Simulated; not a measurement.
**SiPH (singlet): PBE0, B3LYP over a scan of the distance Si1–H3, 6-31G**

Aim: run SiPH (singlet) with these functionals over a scan of the distance Si1–H3, and hold them against the top wave-function level at the same points.

The runs use an electronic-structure code, Gaussian basis; 6-31G, all electrons in the functionals.

Plan: PBE0, B3LYP, at 1.176 Å; 1.363 Å; 1.483 Å; 1.609 Å; 1.812 Å; 2.020 Å; 2.322 Å; 2.803 Å; 3.247 Å; 3.941 Å; 5.070 Å.

9 further runs of the same task are left out: 7 that didn't finish, 2 set aside as unsound or not needed.

## Step 1: What is computed

The geometry derives from a PBE0/def2-TZVP stationary point (not a proven minimum). One bond is set to the value named and the two fragments are kept rigid.

3 atoms, charge 0, spin multiplicity 1.

Atoms are counted from 1 here; the program's logs count them from 0.

Bond lengths: Si1–P2 1.944 Å, Si1–H3 1.483 Å. Angles: P2–Si1–H3 180.0°.

As a file:

```
Si    0.0000    0.0000    0.1538
P     0.0000    0.0000   -1.7906
H     0.0000    0.0000    1.6368
```

No dispersion term is added. B3LYP takes the VWN-RPA correlation.

The geometry shown and the zero of energy belong to the point 1.483 Å. The yardstick, FCI, and other wave-function levels (R restricted, U unrestricted, valence and pair active spaces) come from earlier runs.

## Step 2: PBE0, 1.176 Å

Contents of in.yaml:

```yaml
crystal:
  periodic: [false, false, false]
  atoms:
    - {symbol: Si, position_ang: [0.000000, 0.000000, 0.256133]}
    - {symbol: P, position_ang: [0.000000, 0.000000, -1.688267]}
    - {symbol: H, position_ang: [0.000000, 0.000000, 1.432133]}
basis:
  gaussian: {orbitals: 6-31G}
magnetization: {spin_polarized: true, initial_magnetization: 0}
hamiltonian: {xc: {name: PBE0}}
output: {forces: true, orbitals: {seedname: orbitals}}
```

Started as:

```console
$ dft run in.yaml --threads 1 --pin off --events-out ev --progress --plain --max-ram 2393MiB
```

The log of the run:

```text
Functional definition: PBE0
  name "PBE0"
  cite "Adamo & Barone, J. Chem. Phys. 110, 6158 (1999) doi:10.1063/1.478522"
  cite "Perdew, Burke & Ernzerhof, Phys. Rev. Lett. 77, 3865 (1996) doi:10.1103/PhysRevLett.77.3865"
  parent pbe
  parameter a = 0.25
  parameter kappa = 0.804
  parameter beta = 0.06672455060314922
  exchange = (1 - a)*pbe_x(kappa = kappa, mu = beta*pi^2/3) + a*exact_x
  correlation = pbe_c(beta = beta)
312 factors; integrals over basis functions are off by at most 9.9e-5 eV
mean field evaluation 1: about -17168.8549 eV, gradient 1.2e1 eV
mean field evaluation 2: about -17161.1642 eV, gradient 3.2e1 eV
mean field evaluation 4: about -17170.0209 eV, gradient 2.2e-1 eV
mean field evaluation 8: about -17170.0764 eV, gradient 1.7e-2 eV
mean field evaluation 16: about -17169.8920 eV, gradient 1.2e0 eV
mean field -17170.07635440 eV, -630.9886677286 hartree, gradient 4.8e-5 eV, S^2 0.000000; 1 other end points of the search recorded, 0 dependent functions left out
the calculation of the forces begins
reference -17170.07637436 eV, -630.9886684621 hartree; 15, 15 occupied and 13, 13 virtual orbitals, 312 factors
Total energy: -17170.07637436 eV, -630.9886684621 hartree
Atom 0 at     0.000000     0.000000     0.256133 Å, force    -0.000000    -0.000000    -9.770688 eV/Å
Atom 1 at     0.000000     0.000000    -1.688267 Å, force     0.000000     0.000000    -1.991194 eV/Å
Atom 2 at     0.000000     0.000000     1.432133 Å, force     0.000000    -0.000000    11.761881 eV/Å
Dipole moment:    -0.000000    -0.000000     0.551939 e Å
```

It took 4.4 s on 1 thread of Intel Xeon at 2.50GHz, shared host.

From the report: ⟨S²⟩ of the determinant 0.000 (pure singlet: 0.00).

## Step 3: PBE0, 1.363 Å

Contents of in.yaml:

```yaml
crystal:
  periodic: [false, false, false]
  atoms:
    - {symbol: Si, position_ang: [0.000000, 0.000000, 0.193800]}
    - {symbol: P, position_ang: [0.000000, 0.000000, -1.750600]}
    - {symbol: H, position_ang: [0.000000, 0.000000, 1.556800]}
basis:
  gaussian: {orbitals: 6-31G}
magnetization: {spin_polarized: true, initial_magnetization: 0}
hamiltonian: {xc: {name: PBE0}}
output: {forces: true, orbitals: {seedname: orbitals}}
```

The command is unchanged.

The log of the run, shortened:

```text
Functional definition: PBE0
  name "PBE0"
  cite "Adamo & Barone, J. Chem. Phys. 110, 6158 (1999) doi:10.1063/1.478522"
  cite "Perdew, Burke & Ernzerhof, Phys. Rev. Lett. 77, 3865 (1996) doi:10.1103/PhysRevLett.77.3865"
  parent pbe
[...]
312 factors; integrals over basis functions are off by at most 1.5e-4 eV
[...]
mean field -17171.35893187 eV, -631.0358015812 hartree, gradient 6.4e-6 eV, S^2 0.000000; 1 other end points of the search recorded, 0 dependent functions left out
[...]
reference -17171.35895189 eV, -631.0358023168 hartree; 15, 15 occupied and 13, 13 virtual orbitals, 312 factors
Total energy: -17171.35895189 eV, -631.0358023168 hartree
Atom 0 at     0.000000     0.000000     0.193800 Å, force     0.000000    -0.000000    -0.965007 eV/Å
Atom 1 at     0.000000     0.000000    -1.750600 Å, force     0.000000    -0.000000    -2.093063 eV/Å
Atom 2 at     0.000000     0.000000     1.556800 Å, force    -0.000000     0.000000     3.058070 eV/Å
Dipole moment:    -0.000000    -0.000000     0.539663 e Å
```

It took 4.6 s on 1 thread of Intel Xeon at 2.50GHz, shared host.

From the report: ⟨S²⟩ of the determinant 0.000 (pure singlet: 0.00).

## Step 4: PBE0, 1.483 Å

Contents of in.yaml:

```yaml
crystal:
  periodic: [false, false, false]
  atoms:
    - {symbol: Si, position_ang: [0.000000, 0.000000, 0.153800]}
    - {symbol: P, position_ang: [0.000000, 0.000000, -1.790600]}
    - {symbol: H, position_ang: [0.000000, 0.000000, 1.636800]}
basis:
  gaussian: {orbitals: 6-31G}
magnetization: {spin_polarized: true, initial_magnetization: 0}
hamiltonian: {xc: {name: PBE0}}
output: {forces: true, orbitals: {seedname: orbitals}}
```

Same command.

The log of the run, shortened:

```text
Functional definition: PBE0
  name "PBE0"
  cite "Adamo & Barone, J. Chem. Phys. 110, 6158 (1999) doi:10.1063/1.478522"
  cite "Perdew, Burke & Ernzerhof, Phys. Rev. Lett. 77, 3865 (1996) doi:10.1103/PhysRevLett.77.3865"
  parent pbe
[...]
312 factors; integrals over basis functions are off by at most 1.7e-4 eV
[...]
mean field -17171.53669655 eV, -631.0423343127 hartree, gradient 7.6e-6 eV, S^2 0.000000; 1 other end points of the search recorded, 0 dependent functions left out
[...]
reference -17171.53671601 eV, -631.0423350278 hartree; 15, 15 occupied and 13, 13 virtual orbitals, 312 factors
Total energy: -17171.53671601 eV, -631.0423350278 hartree
Atom 0 at     0.000000     0.000000     0.153800 Å, force     0.000000    -0.000000     2.009041 eV/Å
Atom 1 at     0.000000     0.000000    -1.790600 Å, force    -0.000000     0.000000    -2.160925 eV/Å
Atom 2 at     0.000000     0.000000     1.636800 Å, force    -0.000000     0.000000     0.151884 eV/Å
Dipole moment:     0.000000    -0.000000     0.524297 e Å
```

It took 3.5 s on 1 thread of Intel Xeon at 2.50GHz, shared host.

From the report: ⟨S²⟩ of the determinant 0.000 (pure singlet: 0.00).

## Step 5: PBE0, 1.609 Å

Contents of in.yaml:

```yaml
crystal:
  periodic: [false, false, false]
  atoms:
    - {symbol: Si, position_ang: [0.000000, 0.000000, 0.111800]}
    - {symbol: P, position_ang: [0.000000, 0.000000, -1.832600]}
    - {symbol: H, position_ang: [0.000000, 0.000000, 1.720800]}
basis:
  gaussian: {orbitals: 6-31G}
magnetization: {spin_polarized: true, initial_magnetization: 0}
hamiltonian: {xc: {name: PBE0}}
output: {forces: true, orbitals: {seedname: orbitals}}
```

The command is unchanged.

The log of the run, shortened:

```text
Functional definition: PBE0
  name "PBE0"
  cite "Adamo & Barone, J. Chem. Phys. 110, 6158 (1999) doi:10.1063/1.478522"
  cite "Perdew, Burke & Ernzerhof, Phys. Rev. Lett. 77, 3865 (1996) doi:10.1103/PhysRevLett.77.3865"
  parent pbe
[...]
312 factors; integrals over basis functions are off by at most 1.8e-4 eV
[...]
mean field -17171.43336168 eV, -631.0385368262 hartree, gradient 9.9e-6 eV, S^2 0.000000; 1 other end points of the search recorded, 0 dependent functions left out
[...]
reference -17171.43338100 eV, -631.0385375360 hartree; 15, 15 occupied and 13, 13 virtual orbitals, 312 factors
Total energy: -17171.43338100 eV, -631.0385375360 hartree
Atom 0 at     0.000000     0.000000     0.111800 Å, force    -0.000000     0.000000     3.851175 eV/Å
Atom 1 at     0.000000     0.000000    -1.832600 Å, force     0.000000     0.000000    -2.230584 eV/Å
Atom 2 at     0.000000     0.000000     1.720800 Å, force     0.000000    -0.000000    -1.620592 eV/Å
Dipole moment:    -0.000000    -0.000000     0.503045 e Å
```

Wall time 4.9 s (1 thread of Intel Xeon at 2.50GHz, shared host).

From the report: ⟨S²⟩ of the determinant 0.000 (pure singlet: 0.00).

From 1.483 Å: +0.103 eV.

## Step 6: PBE0, 1.812 Å

Contents of in.yaml:

```yaml
crystal:
  periodic: [false, false, false]
  atoms:
    - {symbol: Si, position_ang: [0.000000, 0.000000, 0.044133]}
    - {symbol: P, position_ang: [0.000000, 0.000000, -1.900267]}
    - {symbol: H, position_ang: [0.000000, 0.000000, 1.856133]}
basis:
  gaussian: {orbitals: 6-31G}
magnetization: {spin_polarized: true, initial_magnetization: 0}
hamiltonian: {xc: {name: PBE0}}
output: {forces: true, orbitals: {seedname: orbitals}}
```

The command is unchanged.

The log of the run, shortened:

```text
Functional definition: PBE0
  name "PBE0"
  cite "Adamo & Barone, J. Chem. Phys. 110, 6158 (1999) doi:10.1063/1.478522"
  cite "Perdew, Burke & Ernzerhof, Phys. Rev. Lett. 77, 3865 (1996) doi:10.1103/PhysRevLett.77.3865"
  parent pbe
[...]
312 factors; integrals over basis functions are off by at most 1.6e-4 eV
[...]
mean field -17170.95127152 eV, -631.0208203397 hartree, gradient 4.8e-5 eV, S^2 0.000000; 1 other end points of the search recorded, 0 dependent functions left out
[...]
reference -17170.95129128 eV, -631.0208210656 hartree; 15, 15 occupied and 13, 13 virtual orbitals, 312 factors
Total energy: -17170.95129128 eV, -631.0208210656 hartree
Atom 0 at     0.000000     0.000000     0.044133 Å, force     0.000000    -0.000000     5.226071 eV/Å
Atom 1 at     0.000000     0.000000    -1.900267 Å, force    -0.000000     0.000000    -2.336196 eV/Å
Atom 2 at     0.000000     0.000000     1.856133 Å, force    -0.000000     0.000000    -2.889876 eV/Å
Dipole moment:     0.000000    -0.000000     0.462688 e Å
```

Run time: 3.3 s. Hardware: 1 thread of Intel Xeon at 2.50GHz, shared host.

From the report: ⟨S²⟩ of the determinant 0.000 (pure singlet: 0.00).

From 1.483 Å: +0.585 eV.

The fields below are evaluated on a grid from the run's orbitals.

Frontier orbitals at PBE0/6-31G (alpha spin), with the share of their density that lies nearest to each atom:

| orbital | energy (eV) | lies on |
| --- | --- | --- |
| HOMO | -7.32 | P2 60 %; Si1 37 % |
| LUMO | -2.49 | H3 39 %; Si1 33 %; P2 28 % |

ELF in a plane through or near 3 of the atoms.

Ten even steps from '0' (0.00) to '9' (1.00):
```
0000000000001000000000000000
0000001221122221000000000000
0000124443334443100000000000
0001346664445654211110000000
0002457765456665322332000000
0013578886667776555777410000
0024788887777656678999840000
0025788535774102789999971000
0036884131671451599999983000
0036881582462774499999994000
0036881682462774499999994000
0036884251571462599999983000
0025788435774212789999971000
0024788887777656677999830000
0013578886667776555777410000
0002457765456665322232000000
0001346664445654211111000000
0000124443334443100000000000
0000001221122221000000000000
0000000000001000000000000000
```
The map spans 9.0 Å across and 5.2 Å up, centred on the molecule. Atoms in the plane (x, y in Å): Si1 (0.0, 0.0), P2 (-1.9, 0.0), H3 (1.9, 0.0).

log10 of the density (e/Å³) in the same plane.

Ten even steps from ' ' (-4.0) to '@' (1.8):
```
        ....::::::::::::::::::::::....                  
    ....::::::------------------::::::....              
    ..::::--------------------------::::::....          
  ..::::----======================------::::....        
  ..::----==========================------::::..        
....::--====++++++++++++++++++++========----::::..      
..::--====++++******++++++++++++++++++======--::....    
..::--==++++********************++++++++++==----::..    
..::--==++****##%%******##%%%%##********++++==--::..    
..::--==++**##@@@@##****##@@@@%%**********++==--::..    
..::--==++**##@@@@##****##@@@@%%**********++==--::..    
..::--==++****##%%******##%%%%##********++++==--::..    
..::--==++++********************++++++++++==----::..    
..::--====++++******++++++++++++++++++======--::....    
....::--====++++++++++++++++++++========----::::..      
  ..::----==========================------::::..        
  ..::::----======================------::::....        
    ..::::--------------------------::::::....          
    ....::::::----------------::::::::....              
        ....::::::::::::::::::::......                  
```
The map spans 9.0 Å across and 5.2 Å up, centred on the molecule. Atoms in the plane (x, y in Å): Si1 (0.0, 0.0), P2 (-1.9, 0.0), H3 (1.9, 0.0).

On the surface of density 0.002 e/bohr³ the electrostatic potential runs from -0.38 V near P2 to 1.11 V near H3.

## Step 7: PBE0, 2.020 Å

Contents of in.yaml:

```yaml
crystal:
  periodic: [false, false, false]
  atoms:
    - {symbol: Si, position_ang: [0.000000, 0.000000, -0.025200]}
    - {symbol: P, position_ang: [0.000000, 0.000000, -1.969600]}
    - {symbol: H, position_ang: [0.000000, 0.000000, 1.994800]}
basis:
  gaussian: {orbitals: 6-31G}
magnetization: {spin_polarized: true, initial_magnetization: 0}
hamiltonian: {xc: {name: PBE0}}
output: {forces: true, orbitals: {seedname: orbitals}}
```

Launched as before.

The log of the run, shortened:

```text
Functional definition: PBE0
  name "PBE0"
  cite "Adamo & Barone, J. Chem. Phys. 110, 6158 (1999) doi:10.1063/1.478522"
  cite "Perdew, Burke & Ernzerhof, Phys. Rev. Lett. 77, 3865 (1996) doi:10.1103/PhysRevLett.77.3865"
  parent pbe
[...]
312 factors; integrals over basis functions are off by at most 1.6e-4 eV
[...]
mean field -17170.30965809 eV, -630.9972414811 hartree, gradient 8.2e-6 eV, S^2 0.000000; 2 other end points of the search recorded, 0 dependent functions left out
[...]
reference -17170.30967785 eV, -630.9972422071 hartree; 15, 15 occupied and 13, 13 virtual orbitals, 312 factors
Total energy: -17170.30967785 eV, -630.9972422071 hartree
Atom 0 at     0.000000     0.000000    -0.025200 Å, force    -0.000000     0.000000     5.604990 eV/Å
Atom 1 at     0.000000     0.000000    -1.969600 Å, force     0.000000    -0.000000    -2.432619 eV/Å
Atom 2 at     0.000000     0.000000     1.994800 Å, force     0.000000    -0.000000    -3.172371 eV/Å
Dipole moment:    -0.000000    -0.000000     0.421835 e Å
```

Run time: 3.6 s. Hardware: 1 thread of Intel Xeon at 2.50GHz, shared host.

From the report: ⟨S²⟩ of the determinant 0.000 (pure singlet: 0.00).

From 1.483 Å: +1.227 eV.

## Step 8: PBE0, 2.322 Å

Contents of in.yaml:

```yaml
crystal:
  periodic: [false, false, false]
  atoms:
    - {symbol: Si, position_ang: [0.000000, 0.000000, -0.125867]}
    - {symbol: P, position_ang: [0.000000, 0.000000, -2.070267]}
    - {symbol: H, position_ang: [0.000000, 0.000000, 2.196133]}
basis:
  gaussian: {orbitals: 6-31G}
magnetization: {spin_polarized: true, initial_magnetization: 0}
hamiltonian: {xc: {name: PBE0}}
output: {orbitals: {seedname: orbitals}}
```

Launched as before.

The log of the run, shortened:

```text
Functional definition: PBE0
  name "PBE0"
  cite "Adamo & Barone, J. Chem. Phys. 110, 6158 (1999) doi:10.1063/1.478522"
  cite "Perdew, Burke & Ernzerhof, Phys. Rev. Lett. 77, 3865 (1996) doi:10.1103/PhysRevLett.77.3865"
  parent pbe
[...]
312 factors; integrals over basis functions are off by at most 1.2e-4 eV
[...]
mean field -17169.38365009 eV, -630.9632113145 hartree, gradient 1.1e-5 eV, S^2 0.084257; 6 other end points of the search recorded, 0 dependent functions left out
reference -17169.38366977 eV, -630.9632120377 hartree; 15, 15 occupied and 13, 13 virtual orbitals, 312 factors
Total energy: -17169.38366977 eV, -630.9632120377 hartree
```

It took 4.6 s on 1 thread of Intel Xeon at 2.50GHz, shared host.

From the report: ⟨S²⟩ of the determinant 0.084 (pure singlet: 0.00).

From 1.483 Å: +2.153 eV.

## Step 9: PBE0, 2.803 Å

Contents of in.yaml:

```yaml
crystal:
  periodic: [false, false, false]
  atoms:
    - {symbol: Si, position_ang: [0.000000, 0.000000, 0.286200]}
    - {symbol: P, position_ang: [0.000000, 0.000000, 2.230600]}
    - {symbol: H, position_ang: [0.000000, 0.000000, -2.516800]}
basis:
  gaussian: {orbitals: 6-31G}
magnetization: {spin_polarized: true, initial_magnetization: 0}
hamiltonian: {xc: {name: PBE0}}
output: {forces: true, orbitals: {seedname: orbitals}}
```

The command is unchanged.

The log of the run, shortened:

```text
Functional definition: PBE0
  name "PBE0"
  cite "Adamo & Barone, J. Chem. Phys. 110, 6158 (1999) doi:10.1063/1.478522"
  cite "Perdew, Burke & Ernzerhof, Phys. Rev. Lett. 77, 3865 (1996) doi:10.1103/PhysRevLett.77.3865"
  parent pbe
[...]
312 factors; integrals over basis functions are off by at most 1.1e-4 eV
[...]
mean field -17168.67630422 eV, -630.9372168334 hartree, gradient 2.3e-5 eV, S^2 0.789953; 5 other end points of the search recorded, 0 dependent functions left out
[...]
reference -17168.67632514 eV, -630.9372176020 hartree; 15, 15 occupied and 13, 13 virtual orbitals, 312 factors
Total energy: -17168.67632514 eV, -630.9372176020 hartree
Atom 0 at     0.000000     0.000000     0.286200 Å, force    -0.000000    -0.000000    -3.606856 eV/Å
Atom 1 at     0.000000     0.000000     2.230600 Å, force     0.000000     0.000000     2.917628 eV/Å
Atom 2 at     0.000000     0.000000    -2.516800 Å, force    -0.000000     0.000000     0.689228 eV/Å
Dipole moment:    -0.000000    -0.000000    -0.404252 e Å
```

Wall time 7 s (1 thread of Intel Xeon at 2.50GHz, shared host).

From the report: ⟨S²⟩ of the determinant 0.790 (pure singlet: 0.00). The determinant is far from a pure spin state, so its energy mixes those of several spin states (harmless only where they are near-degenerate, as at dissociation).

From 1.483 Å: +2.860 eV.

## Step 10: PBE0, 3.247 Å

Contents of in.yaml:

```yaml
crystal:
  periodic: [false, false, false]
  atoms:
    - {symbol: Si, position_ang: [0.000000, 0.000000, 0.434200]}
    - {symbol: P, position_ang: [0.000000, 0.000000, 2.378600]}
    - {symbol: H, position_ang: [0.000000, 0.000000, -2.812800]}
basis:
  gaussian: {orbitals: 6-31G}
magnetization: {spin_polarized: true, initial_magnetization: 0}
hamiltonian: {xc: {name: PBE0}}
output: {orbitals: {seedname: orbitals}}
```

Launched as before.

The log of the run, shortened:

```text
Functional definition: PBE0
  name "PBE0"
  cite "Adamo & Barone, J. Chem. Phys. 110, 6158 (1999) doi:10.1063/1.478522"
  cite "Perdew, Burke & Ernzerhof, Phys. Rev. Lett. 77, 3865 (1996) doi:10.1103/PhysRevLett.77.3865"
  parent pbe
[...]
312 factors; integrals over basis functions are off by at most 1.6e-4 eV
[...]
mean field -17168.49907529 eV, -630.9307037903 hartree, gradient 1.2e-5 eV, S^2 0.946705; 5 other end points of the search recorded, 0 dependent functions left out
reference -17168.49909748 eV, -630.9307046058 hartree; 15, 15 occupied and 13, 13 virtual orbitals, 312 factors
Total energy: -17168.49909748 eV, -630.9307046058 hartree
```

It took 4.6 s on 1 thread of Intel Xeon at 2.50GHz, shared host.

From the report: ⟨S²⟩ of the determinant 0.947 (pure singlet: 0.00). The determinant is far from a pure spin state, so its energy mixes those of several spin states (harmless only where they are near-degenerate, as at dissociation).

From 1.483 Å: +3.038 eV.

Orbitals, density, ELF and potential are computed afterwards from the orbital file.

Frontier orbitals at PBE0/6-31G (alpha spin), with the share of their density that lies nearest to each atom:

| orbital | energy (eV) | lies on |
| --- | --- | --- |
| HOMO | -7.24 | P2 62 %; Si1 38 % |
| LUMO | -4.90 | Si1 53 %; P2 43 % |

ELF in a plane through or near 3 of the atoms.

Ten even steps from ' ' (0.00) to '@' (1.00):
```
                                                        
                        ....::::....::::::..            
                        ::======--::--====--::          
          ::--::      ..++******======******==::        
        ..++**++..    ::**####**++==++**##**++::        
        **@@@@@@==    --##%%%%##******##%%%%##==..      
      ==@@@@@@@@##..  ==%%%%##**######%%%%%%##++..      
      ##@@@@@@@@@@::  ++%%++....++####--==%%%%**::      
      %%@@@@@@@@@@--  ++%%..::++::##==::::**%%**::      
      %%@@@@@@@@@@--  **##  ##%%::**::####==%%**::      
      @@@@@@@@@@@@--  **##  ##%%::**::####==%%**::      
      %%@@@@@@@@@@--  ++%%..--**::##----::**%%**::      
      **@@@@@@@@@@::  ++%%++::..++####--==%%%%**::      
      --@@@@@@@@##..  ==%%%%##**######%%%%%%##++..      
        **@@@@@@==    --##%%%%##******##%%%%##==..      
        ..++**++..    ::**####**++==++**##**++::        
          ::--::      ..++******======******==::        
                        ::======--::--====--::          
                          ..::::....::::::..            
                                                        
```
The map spans 10.8 Å across and 5.2 Å up, centred on the molecule. Atoms in the plane (x, y in Å): Si1 (0.4, 0.0), P2 (2.4, 0.0), H3 (-2.8, 0.0).

On the surface of density 0.002 e/bohr³ the electrostatic potential runs from -0.34 V near P2 to 0.87 V near H3.

The spin density lies nearest to H3 49 %; Si1 29 % (beta excess); P2 22 % (beta excess).

[end of part 1 of 2]
